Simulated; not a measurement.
# Property card for CoSi

CoSi:
```xyz
8
Lattice="4.4309 0.0000 0.0000 0.0000 4.4309 0.0000 0.0000 0.0000 4.4309" Properties=species:S:1:pos:R:3 pbc="T T T"
Co     3.7873     2.8591     1.5719
Co     2.8591     1.5719     3.7873
Co     1.5719     3.7873     2.8591
Co     0.6436     0.6436     0.6436
Si     0.6946     1.5208     2.9101
Si     1.5208     2.9101     0.6946
Si     2.9101     0.6946     1.5208
Si     3.7363     3.7363     3.7363
```

Space group P2_13 (No. 198); conventional cell a = b = c = 4.4309 Å, α = β = γ = 90.00°.

Method: plane-wave PAW PBE. Structure relaxed to zero pressure with the same functional. Other levels are named where they apply.

Cell and energy:

| Quantity | Result |
|---|---|
| Volume per atom | 10.87 Å³ |
| Density | 6.64 g/cm³ |
| Formation energy from the elements (no fitted shifts) | -0.60 eV/atom |

Electronic structure:

| Quantity | Result |
|---|---|
| Electronic character | metallic (no gap) |
| Density of states at the Fermi level | 0.15 states/eV per atom (mean over ±0.08 eV) |

Measured values beside these (the calculation is for a static lattice, so differences also hold thermal and zero-point effects unless the basis says static lattice):

```tsv
quantity	measured	PBE	basis and source
ΔH_f (eV/atom)	-0.51	-0.60	room temperature; 298 K; as given in Amanda Wang, Ryan Kingsbury, Matthew McDermott et al., Scientific Reports (2021), doi:10.1038/s41598-021-94550-5
```

The PBE relaxation kept the symmetry of its start. The run is not spin-polarised. The references are the lowest solids computed at this level, not always the standard phases.

Potentials: the earlier of the program's two PAW sets.
